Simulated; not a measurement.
# AlSiH3 (triplet): from Hartree-Fock to the top rungs at distance Al1–H4 along a hydrogen transfer = 1.475 Å, cc-pVDZ, part 2 of 2

Gaussian basis; cc-pVDZ, core rule «outside noble gas», up to 10 orbitals frozen. Earlier steps stand in the parts before.

### 8 CCSDT(Q) on UHF

File in.yaml:

```yaml
crystal:
  periodic: [false, false, false]
  atoms:
    - {symbol: Al, position_ang: [-1.869126, 0.000000, 0.000000]}
    - {symbol: H, position_ang: [-2.662050, 1.373384, 0.000000]}
    - {symbol: H, position_ang: [-2.662050, -1.373384, 0.000000]}
    - {symbol: H, position_ang: [-0.394126, 0.000000, 0.000000]}
    - {symbol: Si, position_ang: [2.000874, 0.000000, 0.000000]}
basis:
  gaussian: {orbitals: cc-pVDZ}
magnetization: {spin_polarized: true, initial_magnetization: 2}
correlation: {method: ccsdt_q, electrons: outside_noble_gas}
```

Launch:

```
> dft run in.yaml --threads 1 --pin off --events-out ev --progress --plain --max-ram 2393MiB
```

What it wrote:

```text
Functional definition: HF
  name "HF"
  cite "Fock, Z. Phys. 61, 126 (1930) doi:10.1007/BF01340294"
  parent pbe
  exchange = exact_x
  correlation = 0
948 factors; integrals over basis functions are off by at most 2.4e-7 eV
mean field evaluation 1: about -14488.5960 eV, gradient 7.4e0 eV
mean field evaluation 2: about -14488.5976 eV, gradient 7.4e0 eV
mean field evaluation 4: about -14489.5670 eV, gradient 5.2e-1 eV
mean field evaluation 8: about -14489.5768 eV, gradient 7.6e-3 eV
mean field evaluation 16: about -14488.3464 eV, gradient 6.0e0 eV
mean field evaluation 32: about -14489.0126 eV, gradient 5.3e-1 eV
mean field evaluation 64: about -14489.4817 eV, gradient 9.3e-1 eV
mean field evaluation 96: about -14488.9627 eV, gradient 5.9e-3 eV
mean field evaluation 128: about -14485.8874 eV, gradient 1.3e0 eV
mean field evaluation 160: about -14485.9295 eV, gradient 4.1e-3 eV
mean field evaluation 192: about -14488.9410 eV, gradient 6.6e-4 eV
mean field evaluation 224: about -14489.5768 eV, gradient 5.0e-3 eV
mean field evaluation 256: about -14485.7461 eV, gradient 2.5e0 eV
mean field -14489.57679330 eV, -532.4821257659 hartree, gradient 5.2e-6 eV, S^2 2.017695; 11 other end points of the search recorded, 0 dependent functions left out
determinant -14489.57679330 eV, -532.4821257659 hartree, with singles and doubles -14494.13694010 eV, -532.6497080697 hartree
determinant -14488.96268115 eV, -532.4595575607 hartree, with singles and doubles -14493.58173845 eV, -532.6293047857 hartree
determinant -14488.94097588 eV, -532.4587599068 hartree, with singles and doubles -14493.56037230 eV, -532.6285195940 hartree
10 core orbitals not correlated: weight in the atoms' cores, before any rotation towards them, 1.000 or more for the frozen orbitals, at most 0.000 for the correlated occupied ones
reference -14489.57679330 eV, -532.4821257659 hartree; 6, 4 occupied and 35, 37 virtual orbitals, 948 factors
second order -3.40297009 eV of doubles, -0.00000000 eV of singles
cycle   1  -4.22004681 eV  change   -8.2e-1 eV  update   7.8e-2
cycle   2  -4.61892196 eV  change   -4.0e-1 eV  update   3.2e-2
cycle   3  -4.64583618 eV  change   -2.7e-2 eV  update   1.0e-2
cycle   4  -4.65465041 eV  change   -8.8e-3 eV  update   5.2e-3
cycle   5  -4.65376312 eV  change    8.9e-4 eV  update   2.4e-3
cycle   6  -4.65243665 eV  change    1.3e-3 eV  update   1.4e-3
cycle   7  -4.65271925 eV  change   -2.8e-4 eV  update   7.9e-4
cycle   8  -4.65344439 eV  change   -7.3e-4 eV  update   4.1e-4
cycle   9  -4.65346821 eV  change   -2.4e-5 eV  update   1.9e-4
cycle  10  -4.65328665 eV  change    1.8e-4 eV  update   8.1e-5
cycle  11  -4.65328134 eV  change    5.3e-6 eV  update   4.4e-5
cycle  12  -4.65329590 eV  change   -1.5e-5 eV  update   2.8e-5
cycle  13  -4.65332888 eV  change   -3.3e-5 eV  update   1.5e-5
cycle  14  -4.65333432 eV  change   -5.4e-6 eV  update   7.0e-6
cycle  15  -4.65332811 eV  change    6.2e-6 eV  update   3.7e-6
cycle  16  -4.65332347 eV  change    4.6e-6 eV  update   2.0e-6
cycle  17  -4.65332188 eV  change    1.6e-6 eV  update   1.0e-6
cycle  18  -4.65332188 eV  change   -2.5e-9 eV  update   5.8e-7
perturbative correction -0.00248978 eV, -0.0000914978 hartree
Total energy: -14494.23260496 eV, -532.6532236887 hartree
```

Run time: 38 s. Hardware: 1 thread of Intel Xeon Platinum 8488C, shared host; peak memory 0.42 GiB.

From the report: ⟨S²⟩ of the determinant 2.018 (pure triplet: 2.00); correlation -4.6558 eV; T1 0.014; largest double amplitude 0.06.

### 9 CASSCF and MRCISD+Q, 4 electrons in 4 orbitals

Changes to in.yaml since step 8:

```diff
@@ -10,3 +10,3 @@
   gaussian: {orbitals: cc-pVDZ}
-magnetization: {spin_polarized: true, initial_magnetization: 2}
-correlation: {method: ccsdt_q, electrons: outside_noble_gas}
+magnetization: {spin_polarized: false, initial_magnetization: 2}
+correlation: {method: fic_mrcisd_q, electrons: outside_noble_gas, active_space: {window: {electrons: 4, orbitals: 4}}}
```

Launched as before.

What it wrote:

```text
Functional definition: HF
  name "HF"
  cite "Fock, Z. Phys. 61, 126 (1930) doi:10.1007/BF01340294"
  parent pbe
  exchange = exact_x
  correlation = 0
493 factors; integrals over basis functions are off by at most 1.2e-3 eV
mean field evaluation 1: about -14488.4281 eV, gradient 9.4e0 eV
mean field evaluation 2: about -14488.4296 eV, gradient 9.4e0 eV
mean field evaluation 4: about -14489.4645 eV, gradient 6.2e-1 eV
mean field evaluation 8: about -14489.4699 eV, gradient 7.1e-4 eV
mean field evaluation 16: about -14488.8588 eV, gradient 9.7e-7 eV
mean field evaluation 32: about -14488.8917 eV, gradient 4.0e-1 eV
mean field evaluation 64: about -14488.8588 eV, gradient 3.2e-4 eV
mean field -14489.46987871 eV, -532.4781967271 hartree, gradient 1.4e-6 eV, S^2 2.000000; 13 other end points of the search recorded, 0 dependent functions left out
reference -14489.46987871 eV, -532.4781967271 hartree; 16, 14 occupied and 35, 37 virtual orbitals, 493 factors
state -14489.84176025 eV, -532.4918631217 hartree
contracted CI cycle   1: correlation 0.00000000 eV, 0.0000000000 hartree, residual 1.38e1 eV
contracted CI cycle   2: correlation -3.90512981 eV, -0.1435108734 hartree, residual 1.98e0 eV
contracted CI cycle   3: correlation -3.99843499 eV, -0.1469397757 hartree, residual 5.36e-1 eV
contracted CI cycle   4: correlation -4.00536119 eV, -0.1471943088 hartree, residual 1.72e-1 eV
contracted CI cycle   5: correlation -4.00602916 eV, -0.1472188561 hartree, residual 4.81e-2 eV
contracted CI cycle   6: correlation -4.00608622 eV, -0.1472209533 hartree, residual 1.80e-2 eV
contracted CI cycle   7: correlation -4.00609423 eV, -0.1472212475 hartree, residual 6.66e-3 eV
contracted CI cycle   8: correlation -4.00609527 eV, -0.1472212857 hartree, residual 2.45e-3 eV
contracted CI cycle   9: correlation -4.00609541 eV, -0.1472212910 hartree, residual 8.12e-4 eV
state -14489.84176025 eV, -532.4918631217 hartree; corrected -14494.26999094 eV, -532.6545975979 hartree
Total energy: -14494.26999094 eV, -532.6545975979 hartree
```

Wall time 5.5 s (1 thread of Intel Xeon Platinum 8488C, shared host).

From the report: 18 determinants; active occupations 1.98, 1.00, 1.00, 0.02.

### 10 CASSCF and NEVPT2, 4 electrons in 4 orbitals

Changes to in.yaml since step 9:

```diff
@@ -11,2 +11,2 @@
 magnetization: {spin_polarized: false, initial_magnetization: 2}
-correlation: {method: fic_mrcisd_q, electrons: outside_noble_gas, active_space: {window: {electrons: 4, orbitals: 4}}}
+correlation: {method: sc_nevpt2, electrons: outside_noble_gas, active_space: {window: {electrons: 4, orbitals: 4}}}
```

The command is unchanged.

What it wrote:

```text
Functional definition: HF
  name "HF"
  cite "Fock, Z. Phys. 61, 126 (1930) doi:10.1007/BF01340294"
  parent pbe
  exchange = exact_x
  correlation = 0
493 factors; integrals over basis functions are off by at most 1.2e-3 eV
mean field evaluation 1: about -14488.4281 eV, gradient 9.4e0 eV
mean field evaluation 2: about -14488.4296 eV, gradient 9.4e0 eV
mean field evaluation 4: about -14489.4645 eV, gradient 6.2e-1 eV
mean field evaluation 8: about -14489.4699 eV, gradient 7.1e-4 eV
mean field evaluation 16: about -14488.8588 eV, gradient 9.7e-7 eV
mean field evaluation 32: about -14488.8917 eV, gradient 4.0e-1 eV
mean field evaluation 64: about -14488.8588 eV, gradient 3.2e-4 eV
mean field -14489.46987871 eV, -532.4781967271 hartree, gradient 1.4e-6 eV, S^2 2.000000; 13 other end points of the search recorded, 0 dependent functions left out
reference -14489.46987871 eV, -532.4781967271 hartree; 16, 14 occupied and 35, 37 virtual orbitals, 493 factors
state -14489.84176025 eV, -532.4918631217 hartree
state -14489.84176025 eV, -532.4918631217 hartree; corrected -14493.01133841 eV, -532.6083429706 hartree
Total energy: -14493.01133841 eV, -532.6083429706 hartree
```

Run time: 6 s. Hardware: 1 thread of Intel Xeon Platinum 8488C, shared host.

From the report: 18 determinants; active occupations 1.98, 1.00, 1.00, 0.02.

### 11 All levels against the top one

The yardstick is UCCSDT(Q), where the cluster series has nearly closed. Rows without a time come out of other runs: HF, MP2 and CCSD of CCSD(T), CCSDT of CCSDT(Q), CASSCF and MRCISD of the multireference runs. The times of RCCSD(T), UCCSD(T) include forces.

Differences are taken before rounding.

```
       method  energy from the lowest RHF (meV)  from UCCSDT(Q) (meV)   time
          RHF                               0.0               +4762.7       
          UHF                            -106.8               +4655.9       
         RMP2                           -3508.6               +1254.1       
         UMP2                           -3509.8               +1253.0       
         CISD                           -4318.9                +443.9    6 s
        RCCSD                           -4663.8                 +98.9       
        UCCSD                           -4666.9                 +95.8       
     RCCSD(T)                           -4736.2                 +26.6   10 s
     UCCSD(T)                           -4736.8                 +25.9   12 s
      BCCD(T)                           -4736.5                 +26.2  7.5 s
       RCCSDT                           -4760.1                  +2.6       
       UCCSDT                           -4760.2                  +2.5       
    RCCSDT(Q)                           -4762.6                  +0.1   44 s
    UCCSDT(Q)                           -4762.7                     0   38 s
  CASSCF pair                            -371.9               +4390.8       
  NEVPT2 pair                           -3541.5               +1221.3    6 s
  MRCISD pair                           -4378.0                +384.7       
MRCISD+Q pair                           -4800.1                 -37.4  5.5 s
```

Among the levels timed on like hardware and quicker than the yardstick, those that no quicker one beats, quickest first: MRCISD+Q pair (5.5 s, -37.4 meV); BCCD(T) (7.5 s, +26.2 meV); UCCSD(T) (12 s, +25.9 meV).

### 12 Outcome

What follows sums up all 2 parts.

| quantity | value |
| --- | --- |
| UCCSDT(Q) below the RHF energy | -4.7627 eV |
| RMP2 from UCCSDT(Q) | +1254.1 meV |
| UMP2 from UCCSDT(Q) | +1253.0 meV |
| RCCSD from UCCSDT(Q) | +98.9 meV |
| RCCSD(T) from UCCSDT(Q) | +26.6 meV |
| UCCSD(T) from UCCSDT(Q) | +25.9 meV |
| RCCSDT(Q) from UCCSDT(Q) | +0.1 meV |
| NEVPT2 pair from UCCSDT(Q) | +1221.3 meV |
| MRCISD+Q pair from UCCSDT(Q) | -37.4 meV |
| levels within 1 kcal/mol (43 meV) | RCCSD(T), UCCSD(T), BCCD(T), RCCSDT, UCCSDT, RCCSDT(Q), MRCISD+Q pair |
| T1 diagnostic | 0.017 |

In words: RCCSD(T) lands +26.6 meV from the yardstick (0.6 % of the correlation energy). Of the multireference levels listed MRCISD+Q pair comes nearest in total energy (-37.4 meV), which doesn't show that its space is the better one. These misses are within one basis, not against nature; the frozen cores of restricted and unrestricted runs differ, which can shift their rows.

For cost: UCCSD(T) gets within 25.9 meV in 12 s, where UCCSDT(Q) took 38 s; the quickest level in the cost chart, MRCISD+Q pair, takes 5.5 s and misses by 37.4 meV.
